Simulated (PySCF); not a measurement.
# H₂S: electronic excitations at several levels of theory

Aim: compute the electronic excitations of H₂S (`S`) at several levels, and see how far they spread and what each costs.

Computed with PySCF 2.14.0, with density-fitted response routines of our own, on a single molecule in the gas phase. Atoms count from 0, in the outputs and in this text.

**The experiment to reproduce.**

From NIST CCCBDB Release 22 (SRD 101), experimental dipoles, for the gas: dipole moment 0.977 D.

NIST CCCBDB Release 22 (SRD 101), experimental polarizabilities reports, for the gas: polarisability 3.631 Å³.

The results are compared with them further down.

## 1. Starting geometry

3 atoms, charge 0, multiplicity 1; geometry from: MMFF94s. The atoms were then displaced at random by about 0.03 Å, so the start is not that level's minimum.

Bonds of the start (Å): S0–H1 1.35, S0–H2 1.20.

## 2. Optimising the geometry at PBE0-D3(BJ)/def2-SVP

Job settings and geometry (Å):

```
{"job": {"xc": "PBE0", "basis": "def2-SVP", "d3": "d3bj", "grid": 1, "shake": 0.03, "kind": "geom"}, "charge": 0, "multiplicity": 1}
S      0.025150     0.535520     0.012540
H     -0.973070    -0.377070    -0.006470
H      0.931510    -0.255660    -0.025960
```

Started as:

```
$ OMP_NUM_THREADS=1 python probes_run.py task.json out
```

One launch serves the whole session: the jobs run in the order shown.

Log:

```text
step   0  E = -399.10706806  max force = 0.086026
step   1  E = -399.11466923  max force = 0.055550
step   2  E = -399.12008154  max force = 0.016125
step   3  E = -399.12092112  max force = 0.006232
step   4  E = -399.12098708  max force = 0.000943
step   5  E = -399.12098905  max force = 0.000057
optimisation converged
```

It took 2.7 s on 1 thread of AMD EPYC 7R43, shared host; peak memory 0.23 GiB.

Along the way:

| step | energy from step 0 (eV) | largest force component (eV/Å) |
| --- | --- | --- |
| 0 | 0.0000 | 4.4236 |
| 1 | -0.2068 | 2.8565 |
| 2 | -0.3541 | 0.8292 |
| 3 | -0.3770 | 0.3205 |
| 4 | -0.3788 | 0.0485 |
| 5 | -0.3788 | 0.0029 |

Distances of close pairs at the start and the end, largest changes first:

| bond | before (Å) | after (Å) | change (Å) |
| --- | --- | --- | --- |
| S0–H2 | 1.204 | 1.349 | +0.145 |
| S0–H1 | 1.353 | 1.349 | -0.003 |

The next job starts from the end point, and lists it.

| at the end point | value |
| --- | --- |
| point group (found at 0.08 Å tolerance) | C2v |
| rotational constants (GHz, main isotopes) | 304.1, 265.6, 141.8 |
| dipole moment (D) | 1.35 |

## 3. Ultraviolet spectrum: PBE0/def2-SVPD

Job settings and geometry (Å):

```
{"job": {"kind": "uv", "xc": "PBE0", "basis": "def2-SVPD", "ip": true}, "charge": 0, "multiplicity": 1}
S     -0.619653    -0.013485    -0.115736
H      0.308120     0.920826     0.178667
H      0.295122    -1.004550    -0.082790
```

With the program's defaults for keys left out, this is: TDDFT PBE0/def2-SVPD, vertical, gas phase, core orbitals frozen in the response.

Log:

```text
coarse grid: 2864 points
cycle   1  E = -399.0854008497  dE = -9.492e-02  |g| = 1.488e-01  |ddm| = 1.380e+00
cycle   2  E = -399.0870275590  dE = -1.627e-03  |g| = 1.467e-01  |ddm| = 4.027e-01
cycle   3  E = -399.0940664037  dE = -7.039e-03  |g| = 3.859e-03  |ddm| = 2.015e-01
cycle   4  E = -399.0940702287  dE = -3.825e-06  |g| = 5.935e-04  |ddm| = 5.604e-03
final grid: 22496 points
cycle   5  E = -399.1288820759  dE = -4.135e-06  |g| = 3.095e-03  |ddm| = 2.180e-02
cycle   6  E = -399.1288824449  dE = -3.691e-07  |g| = 2.834e-03  |ddm| = 8.405e-03
cycle   7  E = -399.1288848843  dE = -2.439e-06  |g| = 1.098e-04  |ddm| = 4.111e-03
cycle   8  E = -399.1288848887  dE = -4.354e-09  |g| = 1.459e-05  |ddm| = 1.287e-04
cycle   9  E = -399.1288848888  dE = -8.532e-11  |g| = 1.542e-06  |ddm| = 1.648e-05
converged SCF energy = -399.1288848888

Static polarisability (au): isotropic 24.545, principal 24.147 24.387 25.103

Singlet excitations
state   eV       nm        f      main configurations
  1   6.1519    201.5   0.00000   H->L+1 1.00
  2   6.2015    199.9   0.06545   H->L 1.00
  3   7.8624    157.7   0.00000   H->L+2 1.00
  4   8.1394    152.3   0.00291   H->L+3 0.99
  5   8.6088    144.0   0.00819   H->L+4 0.94
  6   9.0820    136.5   0.13431   H->L+5 0.81, H->L+6 0.18
  7   9.1669    135.3   0.13086   H-1->L 0.93
  8   9.5292    130.1   0.00443   H-1->L+1 0.64, H->L+7 0.34
  9   9.7118    127.7   0.16363   H->L+6 0.81, H->L+5 0.16
 10  10.4079    119.1   0.11381   H->L+8 0.88, H-2->L+1 0.08

Triplet excitations (Tamm-Dancoff, eV): 5.6035 5.7358 7.7701 7.8030
Vertical ionisation energy (delta-SCF) = 10.4002 eV
```

Wall time 3.6 s (1 thread of AMD EPYC 7R43, shared host); peak memory 0.24 GiB.

The orbitals next to the gap, with their largest atomic shares:

| orbital | eV | atoms |
| --- | --- | --- |
| HOMO−3 | -20.81 | S0 59 %, H2 21 %, H1 21 % |
| HOMO−2 | -12.51 | S0 56 %, H2 22 %, H1 22 % |
| HOMO−1 | -10.45 | S0 76 %, H1 12 %, H2 12 % |
| HOMO | -7.57 | S0 85 %, H2 8 %, H1 8 % |
| LUMO | 0.07 | S0 70 %, H1 15 %, H2 15 % |
| LUMO+1 | 0.54 | S0 64 %, H2 18 %, H1 18 % |
| LUMO+2 | 1.57 | S0 88 %, H1 6 %, H2 6 % |

With each of the 10 states as a Gaussian band of 0.4 eV half-width at 1/e, the curve within the window shown has maxima at 200 nm (ε 2,600), 135 nm (ε 12,000), 121 nm (ε 5,000) L/(mol cm). Beyond the last state computed it falls off for lack of states. The curve at chosen wavelengths:

(nm, ε (L/mol/cm)): (116, 2639), (120, 5036), (125, 6240), (129, 8866), (133, 10956), (137, 11005), (142, 4733), (146, 1379), (150, 404), (155, 147), (159, 66), (163, 22), (167, 5), (172, 5), (176, 29), (180, 130), (184, 415), (189, 1148), (193, 1906), (197, 2493), (202, 2596), (206, 2181), (210, 1558), (214, 965), (219, 444), (223, 211)

Further results of this job:

| property | computed | measured |
| --- | --- | --- |
| dipole moment (D) | 1.07 | 0.98 |
| polarisability (Å³) | 3.64 | 3.63 |
| HOMO–LUMO gap (eV) | 7.64 | – |
| −ε(HOMO) (eV) | 7.57 | – |

Measured: gas; NIST CCCBDB Release 22 (SRD 101), experimental dipoles; gas; NIST CCCBDB Release 22 (SRD 101), experimental polarizabilities.

## 4. Excited states and response: BHandHLYP/def2-SVPD

Job settings and geometry (Å):

```
{"job": {"kind": "uv", "xc": "BHandHLYP", "basis": "def2-SVPD", "ip": true}, "charge": 0, "multiplicity": 1}
S     -0.619653    -0.013485    -0.115736
H      0.308120     0.920826     0.178667
H      0.295122    -1.004550    -0.082790
```

With the program's defaults for keys left out, this is: TDDFT BHandHLYP/def2-SVPD, vertical, gas phase, core orbitals frozen in the response.

Log:

```text
coarse grid: 2864 points
cycle   1  E = -399.2347629037  dE = -1.205e-01  |g| = 1.566e-01  |ddm| = 1.352e+00
cycle   2  E = -399.2418519739  dE = -7.089e-03  |g| = 1.030e-01  |ddm| = 3.357e-01
cycle   3  E = -399.2452775753  dE = -3.426e-03  |g| = 7.790e-03  |ddm| = 1.493e-01
cycle   4  E = -399.2453104866  dE = -3.291e-05  |g| = 2.213e-03  |ddm| = 1.462e-02
cycle   5  E = -399.2453125530  dE = -2.066e-06  |g| = 5.242e-04  |ddm| = 3.075e-03
final grid: 22496 points
cycle   6  E = -399.2670689717  dE = -4.838e-07  |g| = 3.000e-04  |ddm| = 3.936e-03
cycle   7  E = -399.2670689972  dE = -2.546e-08  |g| = 1.257e-04  |ddm| = 6.838e-04
cycle   8  E = -399.2670690022  dE = -5.013e-09  |g| = 1.569e-05  |ddm| = 1.519e-04
cycle   9  E = -399.2670690023  dE = -1.263e-10  |g| = 4.904e-06  |ddm| = 3.956e-05
converged SCF energy = -399.2670690023

Static polarisability (au): isotropic 24.110, principal 23.798 24.159 24.374

Singlet excitations
state   eV       nm        f      main configurations
  1   6.1673    201.0   0.00000   H->L+1 0.95
  2   6.3061    196.6   0.06112   H->L 0.98
  3   8.0521    154.0   0.00000   H->L+2 0.96
  4   8.3015    149.4   0.00333   H->L+3 0.98
  5   8.7979    140.9   0.01359   H->L+4 0.91
  6   9.2293    134.3   0.12958   H->L+5 0.78, H->L+6 0.20
  7   9.4035    131.8   0.12829   H-1->L 0.88
  8   9.6660    128.3   0.00780   H-1->L+1 0.61, H->L+7 0.34
  9   9.8408    126.0   0.17749   H->L+6 0.78, H->L+5 0.18
 10  10.5582    117.4   0.12144   H->L+8 0.87

Triplet excitations (Tamm-Dancoff, eV): 5.6390 5.8262 7.8548 8.0396
Vertical ionisation energy (delta-SCF) = 10.2772 eV
```

Wall time 2.7 s (1 thread of AMD EPYC 7R43, shared host); peak memory 0.24 GiB.

Key values: HOMO -8.69 eV, LUMO 0.56 eV; lowest singlet 6.17 eV.

## 5. TDDFT and polarisability: CAM-B3LYP/def2-SVPD

Job settings and geometry (Å):

```
{"job": {"kind": "uv", "xc": "CAM-B3LYP", "basis": "def2-SVPD", "ip": true}, "charge": 0, "multiplicity": 1}
S     -0.619653    -0.013485    -0.115736
H      0.308120     0.920826     0.178667
H      0.295122    -1.004550    -0.082790
```

Method: TDDFT CAM-B3LYP/def2-SVPD, vertical, gas phase, core orbitals frozen in the response.

Log:

```text
coarse grid: 2864 points
cycle   1  E = -399.2321116557  dE = -1.267e-01  |g| = 1.680e-01  |ddm| = 1.364e+00
cycle   2  E = -399.2396783331  dE = -7.567e-03  |g| = 1.179e-01  |ddm| = 3.605e-01
cycle   3  E = -399.2439964561  dE = -4.318e-03  |g| = 7.653e-03  |ddm| = 1.633e-01
cycle   4  E = -399.2440252537  dE = -2.880e-05  |g| = 2.737e-03  |ddm| = 1.343e-02
cycle   5  E = -399.2440282678  dE = -3.014e-06  |g| = 5.367e-04  |ddm| = 3.703e-03
final grid: 22496 points
cycle   6  E = -399.2789777506  dE = -9.093e-07  |g| = 2.708e-04  |ddm| = 5.966e-03
cycle   7  E = -399.2789777764  dE = -2.581e-08  |g| = 1.029e-04  |ddm| = 5.420e-04
cycle   8  E = -399.2789777802  dE = -3.780e-09  |g| = 2.565e-05  |ddm| = 1.284e-04
cycle   9  E = -399.2789777805  dE = -3.187e-10  |g| = 7.948e-06  |ddm| = 4.893e-05
converged SCF energy = -399.2789777805

Static polarisability (au): isotropic 24.553, principal 24.233 24.498 24.927

Singlet excitations
state   eV       nm        f      main configurations
  1   6.0743    204.1   0.00000   H->L+1 0.97
  2   6.1320    202.2   0.06227   H->L 0.98
  3   7.8538    157.9   0.00000   H->L+2 0.98
  4   8.1102    152.9   0.00256   H->L+3 0.98
  5   8.6335    143.6   0.01612   H->L+4 0.89, H-1->L 0.09
  6   9.0485    137.0   0.11669   H->L+5 0.76, H->L+6 0.22
  7   9.1210    135.9   0.11906   H-1->L 0.86, H->L+4 0.09
  8   9.4961    130.6   0.00592   H-1->L+1 0.63, H->L+7 0.34
  9   9.6836    128.0   0.18316   H->L+6 0.75, H->L+5 0.20
 10  10.3954    119.3   0.11084   H->L+8 0.86, H-2->L+1 0.08

Triplet excitations (Tamm-Dancoff, eV): 5.5757 5.6804 7.8371 7.8463
Vertical ionisation energy (delta-SCF) = 10.4569 eV
```

Run time: 2.6 s. Hardware: 1 thread of AMD EPYC 7R43, shared host; peak memory 0.25 GiB.

This run: HOMO -8.93 eV, LUMO 0.72 eV; lowest singlet 6.07 eV.

## 6. Excited states and response: wB97X-D/def2-SVPD

Job settings and geometry (Å):

```
{"job": {"kind": "uv", "xc": "wB97X-D", "basis": "def2-SVPD", "ip": true}, "charge": 0, "multiplicity": 1}
S     -0.619653    -0.013485    -0.115736
H      0.308120     0.920826     0.178667
H      0.295122    -1.004550    -0.082790
```

Level: TDDFT wB97X-D/def2-SVPD, vertical, gas phase, core orbitals frozen in the response.

Log:

```text
coarse grid: 2864 points
cycle   1  E = -399.2207735751  dE = -1.431e-01  |g| = 1.857e-01  |ddm| = 1.367e+00
cycle   2  E = -399.2312448950  dE = -1.047e-02  |g| = 1.154e-01  |ddm| = 3.592e-01
cycle   3  E = -399.2351559425  dE = -3.911e-03  |g| = 8.877e-03  |ddm| = 1.548e-01
cycle   4  E = -399.2352023864  dE = -4.644e-05  |g| = 3.077e-03  |ddm| = 1.436e-02
cycle   5  E = -399.2352070852  dE = -4.699e-06  |g| = 6.424e-04  |ddm| = 4.403e-03
final grid: 22496 points
cycle   6  E = -399.2710071974  dE = -1.542e-05  |g| = 2.376e-03  |ddm| = 2.321e-02
cycle   7  E = -399.2710081690  dE = -9.717e-07  |g| = 1.265e-03  |ddm| = 4.979e-03
cycle   8  E = -399.2710085918  dE = -4.228e-07  |g| = 1.108e-04  |ddm| = 1.882e-03
cycle   9  E = -399.2710085995  dE = -7.697e-09  |g| = 2.330e-05  |ddm| = 3.080e-04
cycle  10  E = -399.2710085999  dE = -4.055e-10  |g| = 5.750e-06  |ddm| = 5.163e-05
converged SCF energy = -399.2710085999

Static polarisability (au): isotropic 24.351, principal 23.982 24.247 24.823

Singlet excitations
state   eV       nm        f      main configurations
  1   6.1557    201.4   0.00000   H->L+1 0.98
  2   6.3722    194.6   0.07028   H->L 0.98
  3   8.0602    153.8   0.00000   H->L+2 0.97
  4   8.3022    149.3   0.00186   H->L+3 0.97
  5   8.7557    141.6   0.01084   H->L+4 0.92
  6   9.1955    134.8   0.15370   H->L+5 0.81, H->L+6 0.17
  7   9.3619    132.4   0.14078   H-1->L 0.89
  8   9.5930    129.2   0.00499   H-1->L+1 0.63, H->L+7 0.34
  9   9.7965    126.6   0.14799   H->L+6 0.80, H->L+5 0.16
 10  10.4847    118.3   0.11401   H->L+8 0.88, H-2->L+1 0.08

Triplet excitations (Tamm-Dancoff, eV): 5.7230 5.9924 8.0244 8.1005
Vertical ionisation energy (delta-SCF) = 10.5102 eV
```

It took 3.2 s on 1 thread of AMD EPYC 7R43, shared host; peak memory 0.25 GiB.

Key values: HOMO -9.47 eV, LUMO 1.68 eV; lowest singlet 6.16 eV.

## 7. TDDFT and polarisability: LC-wPBE/def2-SVPD

Job settings and geometry (Å):

```
{"job": {"kind": "uv", "xc": "LC-wPBE", "basis": "def2-SVPD", "ip": true}, "charge": 0, "multiplicity": 1}
S     -0.619653    -0.013485    -0.115736
H      0.308120     0.920826     0.178667
H      0.295122    -1.004550    -0.082790
```

Level: TDDFT LC-wPBE/def2-SVPD, vertical, gas phase, core orbitals frozen in the response.

Log:

```text
coarse grid: 2864 points
cycle   1  E = -399.0960164159  dE = -1.647e-01  |g| = 1.905e-01  |ddm| = 1.370e+00
cycle   2  E = -399.1091490649  dE = -1.313e-02  |g| = 9.047e-02  |ddm| = 3.209e-01
cycle   3  E = -399.1115464674  dE = -2.397e-03  |g| = 1.105e-02  |ddm| = 1.214e-01
cycle   4  E = -399.1116284827  dE = -8.202e-05  |g| = 3.612e-03  |ddm| = 1.720e-02
cycle   5  E = -399.1116365818  dE = -8.099e-06  |g| = 7.227e-04  |ddm| = 5.361e-03
final grid: 22496 points
cycle   6  E = -399.1581363618  dE = -8.996e-06  |g| = 2.218e-03  |ddm| = 2.428e-02
cycle   7  E = -399.1581374187  dE = -1.057e-06  |g| = 1.053e-03  |ddm| = 3.843e-03
cycle   8  E = -399.1581376516  dE = -2.329e-07  |g| = 9.829e-05  |ddm| = 1.621e-03
cycle   9  E = -399.1581376606  dE = -9.042e-09  |g| = 2.420e-05  |ddm| = 2.778e-04
cycle  10  E = -399.1581376611  dE = -4.547e-10  |g| = 4.968e-06  |ddm| = 4.836e-05
converged SCF energy = -399.1581376611

Static polarisability (au): isotropic 23.799, principal 23.519 23.862 24.016

Singlet excitations
state   eV       nm        f      main configurations
  1   6.2111    199.6   0.00000   H->L+2 0.86, H->L+1 0.12
  2   6.6761    185.7   0.06424   H->L 0.93
  3   8.4649    146.5   0.00000   H->L+1 0.86, H->L+2 0.12
  4   8.6915    142.6   0.00184   H->L+3 0.94
  5   9.1321    135.8   0.02039   H->L+4 0.86, H-1->L 0.11
  6   9.3719    132.3   0.14333   H->L+5 0.76, H->L+6 0.20
  7   9.6588    128.4   0.13404   H-1->L 0.77, H->L+4 0.11
  8   9.7178    127.6   0.00969   H-1->L+2 0.60, H->L+7 0.31
  9  10.0025    124.0   0.17461   H->L+6 0.76, H->L+5 0.18
 10  10.6614    116.3   0.10565   H->L+8 0.86

Triplet excitations (Tamm-Dancoff, eV): 5.6494 6.1271 7.8437 8.2453
Vertical ionisation energy (delta-SCF) = 10.4569 eV
```

It took 4.7 s on 1 thread of AMD EPYC 7R43, shared host; peak memory 0.25 GiB.

Key values: HOMO -10.39 eV, LUMO 1.80 eV; lowest singlet 6.21 eV.

## 8. TDDFT and polarisability: PBE0/6-31G*

Job settings and geometry (Å):

```
{"job": {"kind": "uv", "xc": "PBE0", "basis": "6-31G*"}, "charge": 0, "multiplicity": 1}
S     -0.619653    -0.013485    -0.115736
H      0.308120     0.920826     0.178667
H      0.295122    -1.004550    -0.082790
```

Method: TDDFT PBE0/6-31G*, vertical, gas phase, core orbitals frozen in the response.

Log:

```text
coarse grid: 2864 points
cycle   1  E = -399.2251914956  dE = -7.622e-02  |g| = 1.830e-01  |ddm| = 1.396e+00
cycle   2  E = -399.2298752405  dE = -4.684e-03  |g| = 1.588e-01  |ddm| = 5.427e-01
cycle   3  E = -399.2386353876  dE = -8.760e-03  |g| = 5.688e-03  |ddm| = 2.491e-01
cycle   4  E = -399.2386448430  dE = -9.455e-06  |g| = 2.109e-03  |ddm| = 9.237e-03
final grid: 22496 points
cycle   5  E = -399.2194495306  dE = -4.642e-06  |g| = 3.837e-03  |ddm| = 1.461e-02
cycle   6  E = -399.2194511693  dE = -1.639e-06  |g| = 3.129e-03  |ddm| = 1.057e-02
cycle   7  E = -399.2194544385  dE = -3.269e-06  |g| = 1.572e-04  |ddm| = 4.907e-03
cycle   8  E = -399.2194544469  dE = -8.317e-09  |g| = 7.967e-06  |ddm| = 2.012e-04
cycle   9  E = -399.2194544469  dE = -2.086e-11  |g| = 4.057e-07  |ddm| = 1.180e-05
converged SCF energy = -399.2194544469

Static polarisability (au): isotropic 14.647, principal 10.966 15.628 17.345

Singlet excitations
state   eV       nm        f      main configurations
  1   6.1850    200.5   0.00000   H->L 1.00
  2   7.7581    159.8   0.00127   H->L+1 0.99
  3  10.2500    121.0   0.18931   H-1->L 0.92
  4  10.6597    116.3   0.12119   H-1->L+1 0.88, H-2->L 0.12
  5  13.0721     94.8   0.75526   H-2->L 0.84, H-1->L+1 0.11
  6  13.5650     91.4   0.87849   H-2->L+1 0.92
  7  14.2844     86.8   0.00000   H->L+2 1.00
  8  15.0392     82.4   0.00260   H->L+4 0.69, H->L+3 0.30
  9  15.7803     78.6   0.95850   H->L+3 0.68, H->L+4 0.31
 10  16.3729     75.7   0.01074   H->L+5 0.79, H-1->L+4 0.12

Triplet excitations (Tamm-Dancoff, eV): 5.5653 6.6456 7.8322 9.1686
```

Run time: 1.1 s. Hardware: 1 thread of AMD EPYC 7R43, shared host; peak memory 0.25 GiB.

Key values: HOMO -7.41 eV, LUMO 0.77 eV; lowest singlet 6.18 eV.

## 9. Ultraviolet spectrum: PBE0/def2-SVP

Job settings and geometry (Å):

```
{"job": {"kind": "uv", "xc": "PBE0", "basis": "def2-SVP"}, "charge": 0, "multiplicity": 1}
S     -0.619653    -0.013485    -0.115736
H      0.308120     0.920826     0.178667
H      0.295122    -1.004550    -0.082790
```

Method: TDDFT PBE0/def2-SVP, vertical, gas phase, core orbitals frozen in the response.

Log:

```text
coarse grid: 2864 points
cycle   1  E = -399.0751985680  dE = -9.977e-02  |g| = 1.673e-01  |ddm| = 1.384e+00
cycle   2  E = -399.0789502950  dE = -3.752e-03  |g| = 1.457e-01  |ddm| = 4.565e-01
cycle   3  E = -399.0855062443  dE = -6.556e-03  |g| = 3.613e-03  |ddm| = 2.108e-01
cycle   4  E = -399.0855097460  dE = -3.502e-06  |g| = 4.238e-04  |ddm| = 3.857e-03
final grid: 22496 points
cycle   5  E = -399.1203369990  dE = -4.463e-06  |g| = 2.865e-03  |ddm| = 1.438e-02
cycle   6  E = -399.1203378138  dE = -8.148e-07  |g| = 2.280e-03  |ddm| = 7.470e-03
cycle   7  E = -399.1203392969  dE = -1.483e-06  |g| = 9.203e-05  |ddm| = 3.379e-03
cycle   8  E = -399.1203392998  dE = -2.905e-09  |g| = 1.126e-05  |ddm| = 1.098e-04
cycle   9  E = -399.1203392999  dE = -4.104e-11  |g| = 8.606e-07  |ddm| = 1.227e-05
converged SCF energy = -399.1203392999

Static polarisability (au): isotropic 14.358, principal 9.758 15.888 17.430

Singlet excitations
state   eV       nm        f      main configurations
  1   6.4043    193.6   0.00000   H->L 1.00
  2   6.9845    177.5   0.00366   H->L+1 1.00
  3  10.1046    122.7   0.14889   H-1->L+1 0.94
  4  10.2987    120.4   0.14876   H-1->L 0.92
  5  12.3534    100.4   0.61172   H-2->L+1 0.92
  6  12.9593     95.7   0.53052   H-2->L 0.91
  7  14.3293     86.5   0.00000   H->L+2 1.00
  8  17.1495     72.3   0.37903   H->L+3 0.96
  9  17.7153     70.0   0.01176   H-1->L+2 0.95
 10  17.8637     69.4   0.30840   H->L+4 0.99

Triplet excitations (Tamm-Dancoff, eV): 5.7574 6.2199 8.0160 8.8160
```

It took 1.2 s on 1 thread of AMD EPYC 7R43, shared host; peak memory 0.25 GiB.

This run: HOMO -7.22 eV, LUMO 1.18 eV; lowest singlet 6.40 eV.

## 10. TDDFT and polarisability: PBE0/def2-TZVP

Job settings and geometry (Å):

```
{"job": {"kind": "uv", "xc": "PBE0", "basis": "def2-TZVP"}, "charge": 0, "multiplicity": 1}
S     -0.619653    -0.013485    -0.115736
H      0.308120     0.920826     0.178667
H      0.295122    -1.004550    -0.082790
```

With the program's defaults for keys left out, this is: TDDFT PBE0/def2-TZVP, vertical, gas phase, core orbitals frozen in the response.

Log:

```text
coarse grid: 2864 points
cycle   1  E = -399.2502527658  dE = -9.072e-02  |g| = 1.654e-01  |ddm| = 1.058e+00
cycle   2  E = -399.2529359655  dE = -2.683e-03  |g| = 1.573e-01  |ddm| = 3.419e-01
cycle   3  E = -399.2600924103  dE = -7.156e-03  |g| = 1.435e-02  |ddm| = 1.596e-01
cycle   4  E = -399.2601054838  dE = -1.307e-05  |g| = 1.074e-03  |ddm| = 4.572e-03
cycle   5  E = -399.2601058203  dE = -3.365e-07  |g| = 5.569e-04  |ddm| = 1.411e-03
final grid: 22496 points
cycle   6  E = -399.2611424364  dE = -6.760e-06  |g| = 4.781e-03  |ddm| = 1.161e-02
cycle   7  E = -399.2611431796  dE = -7.432e-07  |g| = 3.755e-03  |ddm| = 6.648e-03
cycle   8  E = -399.2611457250  dE = -2.545e-06  |g| = 2.546e-04  |ddm| = 3.422e-03
cycle   9  E = -399.2611457460  dE = -2.095e-08  |g| = 3.323e-05  |ddm| = 2.383e-04
cycle  10  E = -399.2611457463  dE = -3.071e-10  |g| = 5.789e-06  |ddm| = 2.585e-05
converged SCF energy = -399.2611457463

Static polarisability (au): isotropic 18.249, principal 14.824 19.543 20.381

Singlet excitations
state   eV       nm        f      main configurations
  1   6.0203    205.9   0.00000   H->L 1.00
  2   6.6925    185.3   0.02446   H->L+1 1.00
  3   9.6562    128.4   0.17050   H-1->L+1 0.96
  4   9.7575    127.1   0.11432   H-1->L 0.92
  5  10.9233    113.5   0.00000   H->L+2 1.00
  6  11.8309    104.8   0.44691   H-2->L+1 0.94
  7  11.9167    104.0   0.26656   H-2->L 0.87
  8  12.2933    100.9   0.10198   H->L+3 0.88, H->L+6 0.09
  9  13.4309     92.3   0.00403   H->L+4 0.62, H->L+6 0.37
 10  13.9163     89.1   0.00259   H-1->L+2 0.94

Triplet excitations (Tamm-Dancoff, eV): 5.4170 6.0027 7.6183 8.6242
```

Wall time 1.9 s (1 thread of AMD EPYC 7R43, shared host); peak memory 0.25 GiB.

Key values: HOMO -7.48 eV, LUMO 0.54 eV; lowest singlet 6.02 eV.

(Part 1 of 2 ends here.)
